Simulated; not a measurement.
# C3H4FN: single points with varied inputs

Aim: run C3H4FN under a spread of inputs, and see what each costs and gives.

Program: an electronic-structure code, Gaussian basis. Level of theory: the settings change from run to run. These are calculated values, not measurements.

## Step 1: The molecule

An earlier PBE0-D4 in a triple-zeta def2 set relaxation fixed the geometry.

9 atoms, charge 0, spin multiplicity 1.

Atoms are counted from 1 here; the program's logs count them from 0.

Bond lengths: C1–C2 1.490 Å, C1–H6 1.092 Å, C1–H7 1.092 Å, C1–H8 1.089 Å, C2–F3 1.372 Å, C2–C4 1.422 Å, C2–N5 1.472 Å, C4–N5 1.261 Å, C4–H9 1.083 Å. Angles: C2–C1–H6 110.5°, C2–C1–H7 109.7°, C2–C1–H8 110.3°, H6–C1–H7 108.3°, H6–C1–H8 109.0°, H7–C1–H8 108.9°, C1–C2–F3 110.8°, C1–C2–C4 128.5°, C1–C2–N5 121.9°, F3–C2–C4 117.0°, F3–C2–N5 114.0°, C4–C2–N5 51.6°, C2–C4–N5 66.2°, C2–C4–H9 155.1°, N5–C4–H9 138.6°, C2–N5–C4 62.2°.

Geometry (Å):

```xyz
9
charge 0, multiplicity 1
C     0.9824   -0.0275    0.5791
C    -0.0944    0.1422   -0.4372
F     0.4391    0.3078   -1.6899
C    -1.4546   -0.2660   -0.3637
N    -1.2837    0.9694   -0.1791
H     1.5852   -0.9095    0.3544
H     1.6369    0.8469    0.5718
H     0.5509   -0.1368    1.5734
H    -2.2732   -0.9727   -0.4259
```

## Step 2: B3LYP5/6-31G

Options: multiplicity 3, atoms shaken by 0.03 Å, density fitting with cc-pVTZ-jkfit, relativity set to none.

The input, in.yaml:

```yaml
crystal:
  periodic: [false, false, false]
  atoms:
    - {symbol: C, position_ang: [0.975586, 0.007077, 0.570814]}
    - {symbol: C, position_ang: [-0.072362, 0.156351, -0.476430]}
    - {symbol: F, position_ang: [0.472503, 0.301180, -1.671369]}
    - {symbol: C, position_ang: [-1.451578, -0.291770, -0.364236]}
    - {symbol: N, position_ang: [-1.275729, 0.944819, -0.150897]}
    - {symbol: H, position_ang: [1.606414, -0.949636, 0.354975]}
    - {symbol: H, position_ang: [1.656621, 0.814590, 0.588482]}
    - {symbol: H, position_ang: [0.528858, -0.172504, 1.588646]}
    - {symbol: H, position_ang: [-2.304987, -0.979882, -0.402787]}
basis:
  gaussian: {orbitals: 6-31G, fitting: {mean_field: cc-pVTZ-jkfit}}
magnetization: {spin_polarized: true, initial_magnetization: 2}
hamiltonian: {xc: {name: B3LYP5}, pseudopotentials: {relativity: none}}
```

Run with:

```bash
> dft run in.yaml --threads 2 --pin off --events-out ev --progress --plain --max-ram 4352MiB
```

The log of the run:

```text
Functional definition: B3LYP5
  name "B3LYP5"
  cite "Stephens, Devlin, Chabalowski & Frisch, J. Phys. Chem. 98, 11623 (1994) doi:10.1021/j100096a001"
  cite "Becke, Phys. Rev. A 38, 3098 (1988) doi:10.1103/PhysRevA.38.3098"
  cite "Lee, Yang & Parr, Phys. Rev. B 37, 785 (1988) doi:10.1103/PhysRevB.37.785"
  cite "Vosko, Wilk & Nusair, Can. J. Phys. 58, 1200 (1980) doi:10.1139/p80-159"
  parameter a0 = 0.2
  parameter ax = 0.72
  parameter ac = 0.81
  exchange = (1 - a0 - ax)*slater_x + ax*b88_x + a0*exact_x
  correlation = (1 - ac)*vwn5_c + ac*lyp_c
515 factors; integrals over basis functions are off by at most 4.0e-3 eV
mean field evaluation 1: about -7364.5800 eV, gradient 3.4e1 eV
mean field evaluation 2: about -7358.5995 eV, gradient 4.9e1 eV
mean field evaluation 4: about -7370.1586 eV, gradient 2.9e0 eV
mean field evaluation 8: about -7370.1948 eV, gradient 1.6e-1 eV
mean field evaluation 16: about -7370.1950 eV, gradient 3.5e-4 eV
mean field -7370.19497008 eV, -270.8496694529 hartree, gradient 4.4e-5 eV, S^2 2.006206; 2 other end points of the search recorded, 0 dependent functions left out
reference -7370.19513049 eV, -270.8496753478 hartree; 20, 18 occupied and 33, 35 virtual orbitals, 515 factors
Total energy: -7370.19513049 eV, -270.8496753478 hartree
```

It took 1.3 s on 2 threads of Intel Xeon Platinum 8488C, shared host.

⟨S²⟩ 2.006.

## Step 3: B3LYP/6-31G*

This run has D3(BJ) with three-body dispersion, relativity set to scalar, high accuracy.

The input, in.yaml:

```yaml
crystal:
  periodic: [false, false, false]
  atoms:
    - {symbol: C, position_ang: [0.982358, -0.027527, 0.579077]}
    - {symbol: C, position_ang: [-0.094385, 0.142178, -0.437223]}
    - {symbol: F, position_ang: [0.439111, 0.307768, -1.689887]}
    - {symbol: C, position_ang: [-1.454580, -0.266017, -0.363658]}
    - {symbol: N, position_ang: [-1.283670, 0.969407, -0.179136]}
    - {symbol: H, position_ang: [1.585152, -0.909518, 0.354412]}
    - {symbol: H, position_ang: [1.636902, 0.846890, 0.571754]}
    - {symbol: H, position_ang: [0.550854, -0.136772, 1.573419]}
    - {symbol: H, position_ang: [-2.273244, -0.972711, -0.425859]}
basis:
  gaussian: {orbitals: "6-31G*"}
hamiltonian: {xc: {name: B3LYP}, dispersion: d3bjatm, pseudopotentials: {relativity: scalar}}
accuracy: high
output: {forces: true}
```

Same command.

The log of the run:

```text
Functional definition: B3LYP
  name "B3LYP"
  cite "Stephens, Devlin, Chabalowski & Frisch, J. Phys. Chem. 98, 11623 (1994) doi:10.1021/j100096a001"
  cite "Becke, Phys. Rev. A 38, 3098 (1988) doi:10.1103/PhysRevA.38.3098"
  cite "Lee, Yang & Parr, Phys. Rev. B 37, 785 (1988) doi:10.1103/PhysRevB.37.785"
  cite "Vosko, Wilk & Nusair, Can. J. Phys. 58, 1200 (1980) doi:10.1139/p80-159"
  parameter a0 = 0.2
  parameter ax = 0.72
  parameter ac = 0.81
  exchange = (1 - a0 - ax)*slater_x + ax*b88_x + a0*exact_x
  correlation = (1 - ac)*vwn_rpa_c + ac*lyp_c
1935 factors; integrals over basis functions are off by at most 3.3e-9 eV
mean field evaluation 1: about -7379.7805 eV, gradient 4.8e1 eV
mean field evaluation 2: about -7376.8014 eV, gradient 6.1e1 eV
mean field evaluation 4: about -7384.7535 eV, gradient 1.9e0 eV
mean field evaluation 8: about -7384.8820 eV, gradient 2.3e-1 eV
mean field evaluation 16: about -7384.8821 eV, gradient 7.3e-5 eV
mean field -7384.88207671 eV, -271.3894106663 hartree, gradient 3.4e-8 eV, S^2 0.000000; 0 other end points of the search recorded, 0 dependent functions left out
the calculation of the forces begins
reference -7384.88210617 eV, -271.3894117490 hartree; 19, 19 occupied and 64, 64 virtual orbitals, 1935 factors
Total energy: -7385.14154048 eV, -271.3989457840 hartree
Relativity: scalar
Atom 0 at     0.982358    -0.027527     0.579077 Å, force     0.121062    -0.024829     0.151672 eV/Å
Atom 1 at    -0.094385     0.142178    -0.437223 Å, force     0.242931    -0.154715    -0.079080 eV/Å
Atom 2 at     0.439111     0.307768    -1.689887 Å, force     0.225330     0.026922    -0.382239 eV/Å
Atom 3 at    -1.454580    -0.266017    -0.363658 Å, force    -0.290714    -0.687327    -0.022882 eV/Å
Atom 4 at    -1.283670     0.969407    -0.179136 Å, force    -0.349378     0.926346     0.223972 eV/Å
Atom 5 at     1.585152    -0.909518     0.354412 Å, force     0.075518    -0.086977    -0.009450 eV/Å
Atom 6 at     1.636902     0.846890     0.571754 Å, force     0.074347     0.072480     0.012163 eV/Å
Atom 7 at     0.550854    -0.136772     1.573419 Å, force    -0.014954    -0.013996     0.118365 eV/Å
Atom 8 at    -2.273244    -0.972711    -0.425859 Å, force    -0.084143    -0.057903    -0.012522 eV/Å
Dipole moment:    -0.040402    -0.458383     0.245925 e Å
```

It took 4.2 s on 2 threads of Intel Xeon Platinum 8488C, shared host; peak memory 0.29 GiB.

Largest force 1.015 eV/Å, dipole 2.51 D.

## Step 4: B3LYP/cc-pVDZ

Options: a grid of angular degree 11, finite nuclei, D3(BJ) with three-body dispersion, high accuracy, the search for lower states set to light.

Edit in.yaml of step 3 so:

```diff
@@ -13,5 +13,6 @@
 basis:
-  gaussian: {orbitals: "6-31G*"}
-hamiltonian: {xc: {name: B3LYP}, dispersion: d3bjatm, pseudopotentials: {relativity: scalar}}
+  gaussian: {orbitals: cc-pVDZ, final_grid: {core_spheres: 5, valence_spheres: 4, degree: 11}, nuclear_model: gaussian}
+hamiltonian: {xc: {name: B3LYP}, dispersion: d3bjatm}
 accuracy: high
+scf: {lower_state_search: light}
 output: {forces: true}
```

Same command.

The log of the run:

```text
Functional definition: B3LYP
  name "B3LYP"
  cite "Stephens, Devlin, Chabalowski & Frisch, J. Phys. Chem. 98, 11623 (1994) doi:10.1021/j100096a001"
  cite "Becke, Phys. Rev. A 38, 3098 (1988) doi:10.1103/PhysRevA.38.3098"
  cite "Lee, Yang & Parr, Phys. Rev. B 37, 785 (1988) doi:10.1103/PhysRevB.37.785"
  cite "Vosko, Wilk & Nusair, Can. J. Phys. 58, 1200 (1980) doi:10.1139/p80-159"
  parameter a0 = 0.2
  parameter ax = 0.72
  parameter ac = 0.81
  exchange = (1 - a0 - ax)*slater_x + ax*b88_x + a0*exact_x
  correlation = (1 - ac)*vwn_rpa_c + ac*lyp_c
2127 factors; integrals over basis functions are off by at most 3.3e-9 eV
mean field evaluation 1: about -7375.7905 eV, gradient 4.8e1 eV
mean field evaluation 2: about -7374.0001 eV, gradient 5.5e1 eV
mean field evaluation 4: about -7380.9539 eV, gradient 2.0e0 eV
mean field evaluation 8: about -7381.2057 eV, gradient 4.4e-1 eV
mean field evaluation 16: about -7381.2061 eV, gradient 1.3e-4 eV
mean field -7381.20608972 eV, -271.2543206359 hartree, gradient 1.8e-8 eV, S^2 0.000000; 0 other end points of the search recorded, 0 dependent functions left out
the calculation of the forces begins
reference -7381.20611572 eV, -271.2543215916 hartree; 19, 19 occupied and 71, 71 virtual orbitals, 2127 factors
Total energy: -7381.46555003 eV, -271.2638556266 hartree
Atom 0 at     0.982358    -0.027527     0.579077 Å, force    -0.045039    -0.025563     0.022780 eV/Å
Atom 1 at    -0.094385     0.142178    -0.437223 Å, force     0.413750    -0.180268     0.158542 eV/Å
Atom 2 at     0.439111     0.307768    -1.689887 Å, force     0.239245     0.089359    -0.525253 eV/Å
Atom 3 at    -1.454580    -0.266017    -0.363658 Å, force    -0.280574    -0.724348    -0.047415 eV/Å
Atom 4 at    -1.283670     0.969407    -0.179136 Å, force    -0.335081     1.094324     0.171097 eV/Å
Atom 5 at     1.585152    -0.909518     0.354412 Å, force     0.198370    -0.271027    -0.088834 eV/Å
Atom 6 at     1.636902     0.846890     0.571754 Å, force     0.225741     0.269064     0.020398 eV/Å
Atom 7 at     0.550854    -0.136772     1.573419 Å, force    -0.138741    -0.028082     0.278912 eV/Å
Atom 8 at    -2.273244    -0.972711    -0.425859 Å, force    -0.277672    -0.223459     0.009773 eV/Å
Dipole moment:    -0.052757    -0.442330     0.258076 e Å
```

Run time: 3 s. Hardware: 2 threads of Intel Xeon Platinum 8488C, shared host; peak memory 0.29 GiB.

Largest force 1.157 eV/Å, dipole 2.47 D.

## Step 5: BHLYP/x2c-TZVPPall

Edit in.yaml of step 4 so:

```diff
@@ -13,6 +13,3 @@
 basis:
-  gaussian: {orbitals: cc-pVDZ, final_grid: {core_spheres: 5, valence_spheres: 4, degree: 11}, nuclear_model: gaussian}
-hamiltonian: {xc: {name: B3LYP}, dispersion: d3bjatm}
-accuracy: high
-scf: {lower_state_search: light}
-output: {forces: true}
+  gaussian: {orbitals: x2c-TZVPPall}
+hamiltonian: {xc: {name: BHLYP}}
```

The command is unchanged.

The log of the run:

```text
Functional definition: BHLYP
  name "BHLYP"
  cite "Becke, J. Chem. Phys. 98, 1372 (1993) doi:10.1063/1.464304"
  cite "Becke, Phys. Rev. A 38, 3098 (1988) doi:10.1103/PhysRevA.38.3098"
  cite "Lee, Yang & Parr, Phys. Rev. B 37, 785 (1988) doi:10.1103/PhysRevB.37.785"
  parameter a = 0.5
  exchange = (1 - a)*b88_x + a*exact_x
  correlation = lyp_c
1243 factors; their error is unknown
mean field evaluation 1: about -7380.0602 eV, gradient 4.6e1 eV
mean field evaluation 2: about -7381.1810 eV, gradient 4.0e1 eV
mean field evaluation 4: about -7384.3897 eV, gradient 2.2e0 eV
mean field evaluation 8: about -7384.3998 eV, gradient 3.7e-2 eV
mean field evaluation 16: about -7384.4425 eV, gradient 2.7e-4 eV
mean field -7384.44247981 eV, -271.3732557780 hartree, gradient 4.9e-5 eV, S^2 0.000000; 0 other end points of the search recorded, 0 dependent functions left out
reference -7384.44263347 eV, -271.3732614252 hartree; 19, 19 occupied and 192, 192 virtual orbitals, 1243 factors
Total energy: -7384.44263347 eV, -271.3732614252 hartree
Relativity: scalar
```

It took 2.4 s on 2 threads of Intel Xeon Platinum 8488C, shared host; peak memory 0.35 GiB.

## Step 6: PBE/x2c-TZVPPall

Edit in.yaml of step 5 so:

```diff
@@ -14,2 +14,2 @@
   gaussian: {orbitals: x2c-TZVPPall}
-hamiltonian: {xc: {name: BHLYP}}
+hamiltonian: {xc: {name: PBE}}
```

Same command.

The log of the run:

```text
Functional definition: PBE
  name "PBE"
  cite "Perdew, Burke & Ernzerhof, Phys. Rev. Lett. 77, 3865 (1996) doi:10.1103/PhysRevLett.77.3865"
  parent pbe
  parameter kappa = 0.804
  parameter beta = 0.06672455060314922
  exchange = pbe_x(kappa = kappa, mu = beta*pi^2/3)
  correlation = pbe_c(beta = beta)
1087 factors; their error is unknown
mean field evaluation 1: about -7370.2585 eV, gradient 6.7e1 eV
mean field evaluation 2: about -7358.5732 eV, gradient 9.3e1 eV
mean field evaluation 4: about -7379.9846 eV, gradient 8.3e0 eV
mean field evaluation 8: about -7380.1278 eV, gradient 2.1e-1 eV
mean field evaluation 16: about -7380.0972 eV, gradient 9.2e-4 eV
mean field -7380.09723622 eV, -271.2135710216 hartree, gradient 4.2e-5 eV, S^2 0.000000; 0 other end points of the search recorded, 0 dependent functions left out
reference -7380.09727050 eV, -271.2135722814 hartree; 19, 19 occupied and 192, 192 virtual orbitals, 1087 factors
Total energy: -7380.09727050 eV, -271.2135722814 hartree
Relativity: scalar
```

Wall time 2 s (2 threads of Intel Xeon Platinum 8488C, shared host).

(Part 1 of 2 ends here.)
